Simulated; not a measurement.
# Re: computed property card

Re:
```
CELL_PARAMETERS angstrom
      2.73811     0.00000     0.00000
     -1.36906     2.37127     0.00000
      0.00000     0.00000     4.41481
ATOMIC_POSITIONS crystal
  Re 0.33333 0.66667 0.75000
  Re 0.66667 0.33333 0.25000
```

Space group P6_3/mmc (No. 194), hcp (Mg type); conventional cell a = b = 2.738 Å, c = 4.415 Å, α = β = 90.00°, γ = 120.00°.

Method: LDA in a plane-wave PAW code. Geometry: relaxed at this level of theory. Other levels are named where they apply.

**Cell and energy**

```yaml
volume_per_atom: 14.33 Å³
density: 21.57 g/cm³
```

**Electronic structure**

```yaml
electronic_character: metallic (no gap)
Density of states at the Fermi level: 0.75 states/eV per atom (mean over ±0.08 eV)
```

**Mechanics**

```yaml
Bulk modulus (Birch–Murnaghan fit): 404 GPa
Pressure derivative B′: 4.4
Elastic constants (relaxed ions, GPa): C11 = 664, C12 = 299, C13 = 249, C33 = 724, C44 = 179
mechanical_stability: stable (all eigenvalues of C positive)
hill_bulk_and_shear_moduli: 405 and 191 GPa
Young's modulus: 495 GPa
Poisson's ratio: 0.30
debye_temperature_from_the_elastic_constants: 407 K
```

Measured values beside these (the calculation is for a static lattice, so differences also hold thermal and zero-point effects unless the basis says static lattice):

```tsv
quantity	measured	LDA	basis and source
V (Å³/atom)	14.62	14.33	static lattice; 0 K; as given in K. Lejaeghere, V. Van Speybroeck, G. Van Oost et al., Critical reviews in solid state and materials sciences (2013), arXiv:1204.2733
B₀ (GPa)	369	404	static lattice; 0 K; zero-point energy and finite temperature contributions removed; as given in Vázquez-Parga, Fernández-Martínez, Viñes, J. Chem. Theory Comput. (2023), doi:10.1021/acs.jctc.3c00612
C11 (GPa)	616	664	temperature not stated; as given in Michael J. Mehl, Dimitrios A. Papaconstantopoulos, Physical review. B, Condensed matter (1996), arXiv:mtrl-th/9602003
C12 (GPa)	273	299	temperature not stated; as given in Michael J. Mehl, Dimitrios A. Papaconstantopoulos, Physical review. B, Condensed matter (1996), arXiv:mtrl-th/9602003
C13 (GPa)	206	249	temperature not stated; as given in Michael J. Mehl, Dimitrios A. Papaconstantopoulos, Physical review. B, Condensed matter (1996), arXiv:mtrl-th/9602003
C33 (GPa)	683	724	temperature not stated; as given in Michael J. Mehl, Dimitrios A. Papaconstantopoulos, Physical review. B, Condensed matter (1996), arXiv:mtrl-th/9602003
C44 (GPa)	161	179	temperature not stated; as given in Michael J. Mehl, Dimitrios A. Papaconstantopoulos, Physical review. B, Condensed matter (1996), arXiv:mtrl-th/9602003
```

Symmetry was held in the LDA relaxation. No spin polarisation was allowed. As this level gives no gap, shear constants depend on the k-mesh and smearing (Fermi–Dirac, 0.1 eV here). Axis ratios of metals converge slowly with the k-mesh, so a and c are less sure than the volume. Spin–orbit coupling is left out wherever it is not named.

Potentials: the later of the program's two PAW sets.
